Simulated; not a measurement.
Spectroscopic constants of AlCl, closed-shell singlet (the spin of the measured ground state).

Constants: fifth-degree fit in 1/R to seven points, most abundant isotopes. In def2 and cc sets the state is the lowest found near the PBE0 minimum, followed along R. The singlet is held restricted.

Frozen-core correlation. CBS: X⁻³ extrapolation of the correlation energy, Hartree–Fock from the larger set.

The values were computed with Gaussian orbitals. Values without a source in brackets are computed.

Quantity: ω_e, from seven points a level.

Costs are ratios of core time to PBE/def2-TZVPP (roughly 7 s), for whole runs (searches for the state included, and forces where a run took them) on one shared machine, so rough; each error counts from the measured 481.77 cm⁻¹ [Irikura, J. Phys. Chem. Ref. Data 36, 389 (2007)].

| level | basis functions | cost |
|---|---|---|
| SVWN5/def2-TZVPP | 84 | ×0.9 |
| PBE/def2-TZVPP | 84 | ×1 |
| B3LYP/def2-TZVPP | 84 | ×1 |
| BHLYP/def2-TZVPP | 84 | ×1 |
| CAM-B3LYP/def2-TZVPP | 84 | ×2 |
| B97M-V/def2-TZVPP | 84 | ×2 |
| CCSD(T)/def2-TZVPP | 84 | ×3 |
| CCSD(T)/aug-cc-pV(T+d)Z | 110 | ×6 |
| CCSD(T)/def2-QZVPP | 140 | ×10 |
| CCSD(T)/CBS(def2-TZVPP, def2-QZVPP) | - | ×10 |
| CCSD(T)/aug-cc-pV(Q+d)Z | 178 | ×30 |
| CCSD(T)/CBS(aug-cc-pV(T+d)Z, aug-cc-pV(Q+d)Z) | - | ×40 |

Problem. What does the step from CCSD(T)/aug-cc-pV(T+d)Z to CCSD(T)/aug-cc-pV(Q+d)Z cost and buy?

Solution. 110 to 178 functions, cost ×5 (rough); the error goes from -8 to -2 cm⁻¹.

Each error (cm⁻¹): SVWN5/def2-TZVPP -7; PBE/def2-TZVPP -23; B3LYP/def2-TZVPP -22; BHLYP/def2-TZVPP -7; CAM-B3LYP/def2-TZVPP -8; B97M-V/def2-TZVPP 0; CCSD(T)/def2-TZVPP 2; CCSD(T)/aug-cc-pV(T+d)Z -8; CCSD(T)/def2-QZVPP 1; CCSD(T)/CBS(def2-TZVPP, def2-QZVPP) 1; CCSD(T)/aug-cc-pV(Q+d)Z -2; CCSD(T)/CBS(aug-cc-pV(T+d)Z, aug-cc-pV(Q+d)Z) 1.
